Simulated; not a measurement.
# BNH (doublet): correlated methods under varied settings at distance B1–H3 = 1.288 Å, part 2 of 2

Gaussian basis; the settings change from run to run. The steps go on from the part before.

### Step 9. CISD/6-31G

in.yaml reads:

```yaml
crystal:
  periodic: [false, false, false]
  atoms:
    - {symbol: B, position_ang: [0.000000, 0.000000, 0.005887]}
    - {symbol: N, position_ang: [0.000000, 0.000000, -1.299775]}
    - {symbol: H, position_ang: [0.000000, 0.000000, 1.293887]}
basis:
  gaussian: {orbitals: 6-31G, point_charges: [{charge: -0.50, position_ang: [3.793, -0.639, 0.781]}]}
magnetization: {spin_polarized: false, initial_magnetization: 1}
correlation: {active_space: {ras: {orbitals: [4, 1, 13], electrons: 9, max_holes: 2, max_particles: 2}, fixed_orbitals: true}}
scf: {lower_state_search: off}
output: {forces: true}
```

Run with:

```sh
$ dft run in.yaml --threads 1 --pin off --events-out ev --progress --plain --max-ram 2393MiB
```

Output:

```text
Functional definition: HF
  name "HF"
  cite "Fock, Z. Phys. 61, 126 (1930) doi:10.1007/BF01340294"
  parent pbe
  exchange = exact_x
  correlation = 0
these checks for a lower state are left out or cut short: starts, cluster_reference, orbital_swaps, neighbouring_geometries, increment
290 factors; integrals over basis functions are off by at most 2.2e-4 eV
mean field evaluation 1: about -2164.0643 eV, gradient 2.3e1 eV
mean field evaluation 2: about -2164.0670 eV, gradient 2.3e1 eV
mean field evaluation 4: about -2165.7357 eV, gradient 2.4e0 eV
mean field evaluation 8: about -2165.7900 eV, gradient 9.1e-2 eV
mean field evaluation 16: about -2165.7905 eV, gradient 1.0e-7 eV
mean field -2165.79045699 eV, -79.5913312687 hartree, gradient 1.0e-7 eV, S^2 0.750000; 0 other end points of the search recorded, 0 dependent functions left out
reference -2165.79045699 eV, -79.5913312687 hartree; 7, 6 occupied and 13, 14 virtual orbitals, 290 factors
state -2169.83143922 eV, -79.7398346267 hartree
the calculation of the forces begins
Total energy: -2169.83143922 eV, -79.7398346267 hartree
Atom 0 at     0.000000     0.000000     0.005887 Å, force     0.286485    -0.048264     4.403351 eV/Å
Atom 1 at     0.000000     0.000000    -1.299775 Å, force    -0.144669     0.024372    -2.055886 eV/Å
Atom 2 at     0.000000     0.000000     1.293887 Å, force    -0.058948     0.009931    -2.360313 eV/Å
Dipole moment:     0.045352    -0.007640     0.573824 e Å
Checks for a lower state left out: starts, cluster_reference, orbital_swaps, neighbouring_geometries, increment
```

Run time: 0.48 s. Hardware: 1 thread of Intel Xeon at 2.80GHz, shared host.

From the report: 7,350 determinants.

### Step 10. BCCD on UHF/6-31G*

in.yaml reads:

```yaml
crystal:
  periodic: [false, false, false]
  atoms:
    - {symbol: B, position_ang: [0.000000, 0.000000, 0.005887]}
    - {symbol: N, position_ang: [0.000000, 0.000000, -1.299775]}
    - {symbol: H, position_ang: [0.000000, 0.000000, 1.293887]}
basis:
  gaussian: {orbitals: "6-31G*"}
magnetization: {spin_polarized: true, initial_magnetization: 1}
correlation: {method: bccd, electrons: outside_noble_gas}
scf: {omitted_lower_state_checks: [cluster_reference]}
```

Same command.

Output:

```text
Functional definition: HF
  name "HF"
  cite "Fock, Z. Phys. 61, 126 (1930) doi:10.1007/BF01340294"
  parent pbe
  exchange = exact_x
  correlation = 0
these checks for a lower state are left out or cut short: cluster_reference
311 factors; integrals over basis functions are off by at most 6.9e-4 eV
mean field evaluation 1: about -2164.9246 eV, gradient 1.7e1 eV
mean field evaluation 2: about -2164.9261 eV, gradient 1.7e1 eV
mean field evaluation 4: about -2166.6931 eV, gradient 1.7e0 eV
mean field evaluation 8: about -2166.7373 eV, gradient 4.5e-2 eV
mean field evaluation 16: about -2165.5287 eV, gradient 1.1e-1 eV
mean field evaluation 32: about -2165.5944 eV, gradient 1.1e0 eV
mean field evaluation 64: about -2166.7209 eV, gradient 1.1e0 eV
mean field -2166.73737558 eV, -79.6261298851 hartree, gradient 3.2e-6 eV, S^2 0.779665; 10 other end points of the search recorded, 0 dependent functions left out
2 core orbitals not correlated: weight in the atoms' cores, before any rotation towards them, 1.000 or more for the frozen orbitals, at most 0.000 for the correlated occupied ones
reference -2166.73737558 eV, -79.6261298851 hartree; 5, 4 occupied and 25, 26 virtual orbitals, 311 factors
second order -5.39485143 eV of doubles, -0.00000000 eV of singles
cycle   1  -5.75891663 eV  change   -3.6e-1 eV  update   7.4e-2
cycle   2  -5.95719612 eV  change   -2.0e-1 eV  update   2.8e-2
cycle   3  -6.02495903 eV  change   -6.8e-2 eV  update   1.9e-2
cycle   4  -6.02339981 eV  change    1.6e-3 eV  update   9.4e-3
cycle   5  -6.01994654 eV  change    3.5e-3 eV  update   5.4e-3
cycle   6  -6.01931681 eV  change    6.3e-4 eV  update   2.1e-3
cycle   7  -6.01919480 eV  change    1.2e-4 eV  update   5.7e-4
cycle   8  -6.01910342 eV  change    9.1e-5 eV  update   2.0e-4
cycle   9  -6.01913900 eV  change   -3.6e-5 eV  update   9.7e-5
cycle  10  -6.01914923 eV  change   -1.0e-5 eV  update   4.6e-5
cycle  11  -6.01915596 eV  change   -6.7e-6 eV  update   1.7e-5
cycle  12  -6.01915651 eV  change   -5.5e-7 eV  update   6.9e-6
Total energy: -2172.75653209 eV, -79.8473298069 hartree
Checks for a lower state left out: cluster_reference
```

Run time: 0.72 s. Hardware: 1 thread of Intel Xeon at 2.80GHz, shared host.

From the report: ⟨S²⟩ of the determinant 0.780 (pure doublet: 0.75); correlation -6.0192 eV; largest double amplitude 0.10.

### Step 11. All runs side by side

Where basis and cores are those of an earlier FCI/6-31G run (-2170.1123 eV), and the records show the same count of frozen orbitals and kind of state, the miss against it is given; a blank cell means that this couldn't be shown. † marks a result that the program doubts.

```
                             level         correlated  functions  energy (eV)  from FCI (meV)    time
              CCSDT on ROHF/STO-3G            valence         11   -2141.5917                   1.2 s
             BCCD on UHF/6-31++G**                all         44   -2173.2970                   4.9 s
          NEVPT2(3,2)/def2-mTZVP †  outside noble gas         41   -2172.8001                   0.6 s
                    CISD/6-31++G**                all         44   -2172.9271                   3.8 s
              BCCD on UHF/STO-3G †  outside noble gas         11   -2141.4406                  0.63 s
               NEVPT2(1,4)/6-31G †  outside noble gas         20   -2169.4751           637.2  0.39 s
           BCCD on UHF/aug-cc-pVDZ            valence         55   -2173.4102                     3 s
CISD/6-31G (beside a point charge)  outside noble gas         20   -2169.8314                  0.48 s
                BCCD on UHF/6-31G*  outside noble gas         32   -2172.7565                  0.72 s
```

### Step 12. What came out

What follows sums up all 2 parts.

| quantity | value |
| --- | --- |
| runs | 9 |
| quickest | NEVPT2(1,4)/6-31G †, 0.39 s |
| slowest | BCCD on UHF/6-31++G**, 4.9 s |

**Reading.** Total energies in different bases, with other cores or another treatment of relativity can't be set against each other. BCCD on UHF/6-31++G** took 13 times as long as NEVPT2(1,4)/6-31G †; the jobs differ in more than the method.
